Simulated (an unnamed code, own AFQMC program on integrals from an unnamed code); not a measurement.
# AlBH₂ (singlet): AFQMC on the coupled-cluster ladder at distance B1–Al2 = 2.514 Å, cc-pVDZ, part 2 of 2

unnamed code, Gaussian basis, and an in-house AFQMC program on its integrals; all values are calculated; cc-pVDZ, frozen cores. The steps go on from the part before.

**14. CCSD(T) on UHF**

in.yaml reads:

```yaml
crystal:
  periodic: [false, false, false]
  atoms:
    - {symbol: B, position_ang: [0.000000, -0.292014, 1.745346]}
    - {symbol: Al, position_ang: [0.000000, 0.139743, -0.731302]}
    - {symbol: H, position_ang: [0.000000, 0.311346, 2.779356]}
    - {symbol: H, position_ang: [0.000000, -0.920043, -1.923435]}
basis:
  gaussian: {orbitals: cc-pVDZ}
magnetization: {spin_polarized: true, initial_magnetization: 0}
correlation: {method: ccsd_t, electrons: outside_noble_gas, hamiltonian_folder: ham}
```

Command:

```sh
$ dft run in.yaml --threads 1 --pin off --events-out ev --progress --plain --max-ram 1382MiB
```

The program printed, shortened:

```text
Functional definition: HF
  name "HF"
  cite "Fock, Z. Phys. 61, 126 (1930) doi:10.1007/BF01340294"
  parent pbe
[...]
401 factors; integrals over basis functions are off by at most 1.1e-3 eV
[...]
mean field -7282.33515318 eV, -267.6208807355 hartree, gradient 2.5e-6 eV, S^2 0.822812; 19 other end points of the search recorded, 0 dependent functions left out
determinant -7282.33515318 eV, -267.6208807355 hartree, with singles and doubles -7286.28645016 eV, -267.7660882211 hartree
determinant -7281.80222473 eV, -267.6012959759 hartree, with singles and doubles -7285.76745943 eV, -267.7470156634 hartree
determinant -7279.95742630 eV, -267.5335008840 hartree, with singles and doubles -7284.53926577 eV, -267.7018803789 hartree
determinant -7279.10960540 eV, -267.5023440409 hartree, with singles and doubles -7283.77981264 eV, -267.6739709912 hartree
determinant -7282.33515318 eV, -267.6208807355 hartree, with singles and doubles -7286.33903813 eV, -267.7680207935 hartree
determinant -7281.80222473 eV, -267.6012959759 hartree, with singles and doubles -7285.78210099 eV, -267.7475537310 hartree
determinant -7281.70085438 eV, -267.5975706843 hartree, with singles and doubles -7286.39201548 eV, -267.7699676750 hartree
6 core orbitals not correlated: weight in the atoms' cores, before any rotation towards them, 1.000 or more for the frozen orbitals, at most 0.000 for the correlated occupied ones
reference -7282.33515318 eV, -267.6208807355 hartree; 4, 4 occupied and 32, 32 virtual orbitals, 401 factors
second order -2.88389100 eV of doubles, -0.00000000 eV of singles
cycle   1  -4.00388484 eV  change    1.1e-7 eV  update   3.9e-6
perturbative correction -0.17085266 eV, -0.0062787195 hartree
Total energy: -7286.50989069 eV, -267.7742995089 hartree
```

It took 4.4 s on 1 thread of Intel Xeon Platinum 8488C (Sapphire Rapids), shared host.

From the report: ⟨S²⟩ of the determinant 0.823 (pure singlet: 0.00); correlation -4.1747 eV; T1 0.076; largest double amplitude 0.20. The determinant is far from a pure spin state, so its energy mixes those of several spin states (harmless only where they are near-degenerate, as at dissociation).

This run also writes the integrals to the folder ham.

**15. CCSDT(Q) on UHF**

Edit in.yaml of step 14 so:

```diff
@@ -10,2 +10,2 @@
 magnetization: {spin_polarized: true, initial_magnetization: 0}
-correlation: {method: ccsd_t, electrons: outside_noble_gas, hamiltonian_folder: ham}
+correlation: {method: ccsdt_q, electrons: outside_noble_gas}
```

Launched as before.

The program printed, shortened:

```text
Functional definition: HF
  name "HF"
  cite "Fock, Z. Phys. 61, 126 (1930) doi:10.1007/BF01340294"
  parent pbe
[...]
770 factors; integrals over basis functions are off by at most 2.3e-7 eV
[...]
mean field -7282.33517324 eV, -267.6208814724 hartree, gradient 2.2e-6 eV, S^2 0.822813; 19 other end points of the search recorded, 0 dependent functions left out
determinant -7282.33517324 eV, -267.6208814724 hartree, with singles and doubles -7286.28646324 eV, -267.7660887016 hartree
determinant -7281.80224745 eV, -267.6012968109 hartree, with singles and doubles -7285.76747574 eV, -267.7470162629 hartree
determinant -7279.95744914 eV, -267.5335017235 hartree, with singles and doubles -7284.53928965 eV, -267.7018812566 hartree
determinant -7279.10961847 eV, -267.5023445209 hartree, with singles and doubles -7283.77982861 eV, -267.6739715782 hartree
determinant -7282.33517324 eV, -267.6208814724 hartree, with singles and doubles -7286.33905272 eV, -267.7680213296 hartree
determinant -7281.80224745 eV, -267.6012968109 hartree, with singles and doubles -7285.78211767 eV, -267.7475543439 hartree
determinant -7281.70086751 eV, -267.5975711668 hartree, with singles and doubles -7286.39203354 eV, -267.7699683387 hartree
6 core orbitals not correlated: weight in the atoms' cores, before any rotation towards them, 1.000 or more for the frozen orbitals, at most 0.000 for the correlated occupied ones
reference -7282.33517324 eV, -267.6208814724 hartree; 4, 4 occupied and 32, 32 virtual orbitals, 770 factors
second order -2.88392081 eV of doubles, -0.00000000 eV of singles
cycle   1  -3.53240523 eV  change   -6.5e-1 eV  update   8.2e-2
[...]
cycle  33  -4.31029457 eV  change   -1.7e-7 eV  update   2.0e-7
perturbative correction -0.02748920 eV, -0.0010102096 hartree
Total energy: -7286.67295700 eV, -267.7802920856 hartree
```

Wall time 15 s (1 thread of Intel Xeon Platinum 8488C (Sapphire Rapids), shared host).

From the report: ⟨S²⟩ of the determinant 0.823 (pure singlet: 0.00); correlation -4.3378 eV; T1 0.126; largest double amplitude 0.39. The determinant is far from a pure spin state, so its energy mixes those of several spin states (harmless only where they are near-degenerate, as at dissociation).

**16. Phaseless AFQMC, CISD trial on UHF**

It reads the integrals that the CCSD(T) run on this determinant wrote.

Command:

```sh
$ afqmc ham --method phaseless --trial cisd --walkers 70 --populations 1 --least-time 40 --time-step 0.005 --steps-per-block 50 --equilibration-blocks 28 --max-blocks 300 --target-error 0.00034 --factor-cut 1e-05 --start spin_pure --seed 5172 --release-times 0.24,0.51,0.99,1.62,2.4 --release-step 0.03 --release-every 4 --taylor-order 6
```

The program printed:

```text
orbitals 36  electrons 4 4  factors 264 of 401
reference energy -267.62088074 Eh
CCSD correlation -0.14713956 Eh in 18 cycles, weight of the determinant in the CISD state 0.7657
energy of the start -267.740143 Eh
 block  time / (1/Eh)  mean weight  energy / Eh
     1     0.250  0.9998  -267.750193
     2     0.500  1.0003  -267.755737
     3     0.750  0.9997  -267.760289
     4     1.000  1.0005  -267.765237
     5     1.250  1.0007  -267.768656
     6     1.500  0.9993  -267.766152
     7     1.750  1.0008  -267.768292
     8     2.000  1.0006  -267.770271
     9     2.250  0.9996  -267.770345
    10     2.500  1.0003  -267.774292
    17     4.250  1.0006  -267.772791
    25     6.250  1.0004  -267.771173
    33     8.250  1.0001  -267.777096
    41    10.250  0.9989  -267.771740
    49    12.250  0.9989  -267.783855
    57    14.250  0.9992  -267.781527
    65    16.250  1.0007  -267.775346
    73    18.250  1.0003  -267.777893
    81    20.250  0.9993  -267.781963
    89    22.250  1.0014  -267.779407
    97    24.250  0.9993  -267.778307
   105    26.250  1.0008  -267.781082
   113    28.250  0.9996  -267.789170
   121    30.250  1.0004  -267.781823
   129    32.250  1.0019  -267.777155
   137    34.250  0.9986  -267.780846
   145    36.250  1.0012  -267.769011
   153    38.250  1.0017  -267.774802
   161    40.250  0.9995  -267.779995
   169    42.250  0.9997  -267.779798
   177    44.250  0.9995  -267.782480
   185    46.250  0.9982  -267.776523
   193    48.250  1.0001  -267.778107
   201    50.250  1.0014  -267.788140
   209    52.250  1.0002  -267.778890
   217    54.250  1.0003  -267.774832
   225    56.250  1.0001  -267.773383
   233    58.250  0.9995  -267.780473
   241    60.250  1.0007  -267.780682
   249    62.250  1.0005  -267.776525
   257    64.250  0.9997  -267.776716
   265    66.250  0.9999  -267.774981
   273    68.250  1.0007  -267.777036
   281    70.250  1.0007  -267.778563
   289    72.250  1.0008  -267.780671
   297    74.250  0.9991  -267.781836
   305    76.250  1.0008  -267.781106
   313    78.250  1.0011  -267.781346
   321    80.250  1.0013  -267.778490
blocks merged  error / Eh  count
     1  0.000254  300
     2  0.000334  150
     4  0.000426  75
     8  0.000492  37
    16  0.000524  18
    32  0.000359  9
released: time / (1/Eh)  energy / Eh  error  mean overlap
  0.24  -267.779555  0.000576  1.0052
  0.51  -267.779945  0.000442  1.0030
  0.99  -267.780162  0.000460  0.9858
  1.62  -267.780127  0.000644  0.9929
  2.40  -267.779415  0.000739  1.0023
energy -267.779363 +/- 0.000524 Eh
```

Energy -7286.6477 ± 0.0142 eV. Caveats: constraint bias not in the error; error above the target.

**17. Phaseless AFQMC, single-determinant trial on UHF**

It reads the integrals that the CCSD(T) run on this determinant wrote.

Command:

```sh
$ afqmc ham --method phaseless --trial hf --walkers 140 --populations 1 --least-time 40 --time-step 0.005 --steps-per-block 20 --equilibration-blocks 112 --max-blocks 600 --target-error 0.00102 --factor-cut 1e-05 --start spin_pure --seed 5753 --taylor-order 6
```

The program printed:

```text
orbitals 36  electrons 4 4  factors 264 of 401
reference energy -267.62088074 Eh
CCSD correlation -0.14713956 Eh in 18 cycles, weight of the determinant in the CISD state 0.7657
energy of the start -267.627944 Eh
 block  time / (1/Eh)  mean weight  energy / Eh
     1     0.100  1.0005  -267.649217
     2     0.200  1.0019  -267.666948
     3     0.300  1.0002  -267.679760
     4     0.400  1.0008  -267.694116
     5     0.500  1.0017  -267.704035
     6     0.600  0.9992  -267.711750
     7     0.700  0.9994  -267.720588
     8     0.800  1.0008  -267.727000
     9     0.900  1.0006  -267.731942
    10     1.000  1.0006  -267.732272
    18     1.800  0.9997  -267.751032
    35     3.500  1.0019  -267.772660
    52     5.200  0.9990  -267.787251
    69     6.900  1.0007  -267.780446
    86     8.600  0.9999  -267.787459
   103    10.300  0.9991  -267.758558
   120    12.000  0.9999  -267.776902
   137    13.700  0.9997  -267.780513
   154    15.400  1.0012  -267.780544
   171    17.100  1.0003  -267.768495
   188    18.800  1.0006  -267.784084
   205    20.500  0.9998  -267.782368
   222    22.200  1.0005  -267.777622
   239    23.900  0.9997  -267.800778
   256    25.600  1.0000  -267.761826
   273    27.300  0.9998  -267.789498
   290    29.000  0.9990  -267.762170
   307    30.700  1.0003  -267.769580
   324    32.400  1.0012  -267.764369
   341    34.100  1.0009  -267.774414
   358    35.800  1.0008  -267.770724
   375    37.500  0.9997  -267.780466
   392    39.200  0.9995  -267.767337
   409    40.900  1.0014  -267.780953
   426    42.600  0.9992  -267.779618
   443    44.300  1.0003  -267.787996
   460    46.000  0.9999  -267.767225
   477    47.700  1.0002  -267.793976
   494    49.400  1.0025  -267.782211
   511    51.100  0.9994  -267.775605
   528    52.800  0.9989  -267.776020
   545    54.500  1.0003  -267.775754
   562    56.200  0.9997  -267.756917
   579    57.900  0.9998  -267.760777
   596    59.600  0.9993  -267.777908
   613    61.300  0.9994  -267.785356
   630    63.000  1.0003  -267.773444
   647    64.700  0.9999  -267.792019
   664    66.400  0.9997  -267.775672
   681    68.100  0.9999  -267.779742
   698    69.800  0.9981  -267.776894
blocks merged  error / Eh  count
     1  0.000382  600
     2  0.000513  300
     4  0.000675  150
     8  0.000881  75
    16  0.001107  37
    32  0.001122  18
    64  0.001347  9
energy -267.776785 +/- 0.001122 Eh
```

Energy -7286.5775 ± 0.0305 eV. Caveats: constraint bias not in the error.

**18. Free-projection AFQMC, CISD trial on UHF**

It reads the integrals that the CCSD(T) run on this determinant wrote.

Command:

```sh
$ afqmc ham --method free --trial cisd --walkers 70 --time-step 0.03 --max-blocks 80 --target-error 0.00034 --factor-cut 1e-05 --seed 3534 --times 0,0.3,0.6,1.2,1.8,2.4,3.6,4.8,6 --taylor-order 8
```

The program printed:

```text
orbitals 36  electrons 4 4  factors 264 of 401
reference energy -267.62088074 Eh
CCSD correlation -0.14713956 Eh in 18 cycles, weight of the determinant in the CISD state 0.7657
repeat  energy at the last time / Eh  error
    10  -267.780946  0.002699
    20  -267.782084  0.002286
    30  -267.781280  0.001652
    40  -267.780328  0.001335
    50  -267.779095  0.001106
    60  -267.778737  0.001028
    70  -267.778719  0.000912
    80  -267.779103  0.000932
time / (1/Eh)  energy / Eh  error  mean overlap
  0.00  -267.768231  0.000132  1.3042
  0.30  -267.771110  0.000179  1.3091
  0.60  -267.773281  0.000207  1.2960
  1.20  -267.775121  0.000235  1.2919
  1.80  -267.775197  0.000288  1.3096
  2.40  -267.776144  0.000341  1.3041
  3.60  -267.776943  0.000582  1.3119
  4.80  -267.777679  0.000597  1.3262
  6.00  -267.779103  0.000932  1.2907
energy -267.779103 +/- 0.000932 Eh
```

Energy -7286.6406 ± 0.0254 eV. Caveats: remainder of the start not in the error; start is not spin pure; error above the target.

**19. Phaseless AFQMC, single-determinant trial on UHF (settings varied)**

It reads the integrals that the CCSD(T) run on this determinant wrote.

Command:

```sh
$ afqmc ham --method phaseless --trial hf --walkers 160 --populations 1 --least-time 40 --time-step 0.005 --steps-per-block 10 --equilibration-blocks 0 --max-blocks 30 --target-error 0.00068 --factor-cut 0.0001 --start spin_pure --seed 5973 --taylor-order 6
```

The program printed:

```text
orbitals 36  electrons 4 4  factors 221 of 401
reference energy -267.62088074 Eh
CCSD correlation -0.14713727 Eh in 18 cycles, weight of the determinant in the CISD state 0.7657
energy of the start -267.627944 Eh
 block  time / (1/Eh)  mean weight  energy / Eh
     1     0.050  1.0002  -267.639935
     2     0.100  1.0013  -267.649039
     3     0.150  1.0009  -267.657472
     4     0.200  1.0000  -267.667271
     5     0.250  1.0017  -267.674976
     6     0.300  1.0004  -267.684123
     7     0.350  1.0004  -267.689044
     8     0.400  1.0004  -267.695065
     9     0.450  1.0009  -267.703417
    10     0.500  1.0008  -267.707333
    11     0.550  0.9996  -267.710880
    12     0.600  1.0009  -267.717705
    13     0.650  1.0005  -267.723166
    14     0.700  1.0002  -267.721783
    15     0.750  0.9997  -267.724174
    16     0.800  1.0011  -267.725592
    17     0.850  1.0004  -267.728624
    18     0.900  1.0002  -267.732901
    19     0.950  1.0001  -267.733226
    20     1.000  1.0003  -267.736176
    21     1.050  1.0005  -267.740422
    22     1.100  1.0002  -267.740640
    23     1.150  0.9996  -267.743736
    24     1.200  1.0003  -267.750176
    25     1.250  1.0006  -267.747508
    26     1.300  1.0000  -267.752234
    27     1.350  1.0001  -267.754677
    28     1.400  1.0003  -267.754260
    29     1.450  1.0007  -267.755970
    30     1.500  1.0001  -267.758486
blocks merged  error / Eh  count
     1  0.006191  30
     2  0.008880  15
energy -267.717328 +/- 0.006191 Eh
```

Energy -7284.9596 ± 0.1685 eV. The run doesn't count as converged. Caveats: constraint bias not in the error; error not settled; halves of the run differ; error above the target.

**20. AFQMC on the ladder**

On the RHF determinant, counted from CCSDT(Q) (a yardstick, not exact):

```csv
level,energy (eV),from CCSDT(Q) (kJ/mol),statistical error (kJ/mol)
HF,-7281.7009,+479.5,
MP2,-7285.1966,+142.2,
CCSD,-7286.3907,+27.0,
CCSD(T),-7286.5985,+7.0,
CCSDT(Q),-7286.6709,0.0,
"Phaseless AFQMC, single-determinant trial, step 0.005, 140 walkers",-7286.7233,-5.1,6.5
"Free-projection AFQMC, CISD trial, step 0.03, 70 walkers",-7286.6513,+1.9,2.1
```

On the UHF determinant, counted from CCSDT(Q) (a yardstick, not exact):

```csv
level,energy (eV),from CCSDT(Q) (kJ/mol),statistical error (kJ/mol)
HF,-7282.3352,+418.5,
MP2,-7285.2190,+140.3,
CCSD,-7286.3390,+32.2,
CCSD(T),-7286.5099,+15.7,
CCSDT(Q),-7286.6730,0.0,
"Phaseless AFQMC, CISD trial, step 0.005, 70 walkers",-7286.6477,+2.4,1.4
"Phaseless AFQMC, single-determinant trial, step 0.005, 140 walkers",-7286.5775,+9.2,2.9
"Free-projection AFQMC, CISD trial, step 0.03, 70 walkers",-7286.6406,+3.1,2.4
```

The functionals' totals stand on their own zeros and serve differences with other points: PBE -7295.932 eV; r2SCAN -7299.625 eV; PBE0 -7296.683 eV; B3LYP -7301.718 eV; wB97M-V -7299.766 eV; B2PLYP -7296.659 eV.

**21. Outcome**

This closing draws on all 2 parts.

| quantity | value |
| --- | --- |
| CCSD(T) on RHF from CCSDT(Q) | +7.0 kJ/mol |
| Phaseless AFQMC, single-determinant trial on RHF from CCSDT(Q) | -5.1 ± 6.5 kJ/mol |
| Free-projection AFQMC, CISD trial on RHF from CCSDT(Q) | +1.9 ± 2.1 kJ/mol |
| CCSD(T) on UHF from CCSDT(Q) | +15.7 kJ/mol |
| Phaseless AFQMC, CISD trial on UHF from CCSDT(Q) | +2.4 ± 1.4 kJ/mol |
| Phaseless AFQMC, single-determinant trial on UHF from CCSDT(Q) | +9.2 ± 2.9 kJ/mol |
| Free-projection AFQMC, CISD trial on UHF from CCSDT(Q) | +3.1 ± 2.4 kJ/mol |

What this shows: Free projection has no constraint; at the last time it gives +1.9 ± 2.1 kJ/mol. On UHF the phaseless walk with the CISD trial lies +2.4 kJ/mol from CCSDT(Q), within three error bars. Free projection has no constraint; at the last time it gives +3.1 ± 2.4 kJ/mol, and from a start that isn't spin pure other spins can mix in. Error bars are statistical and leave out the constraint, the time step and what remains of the start.
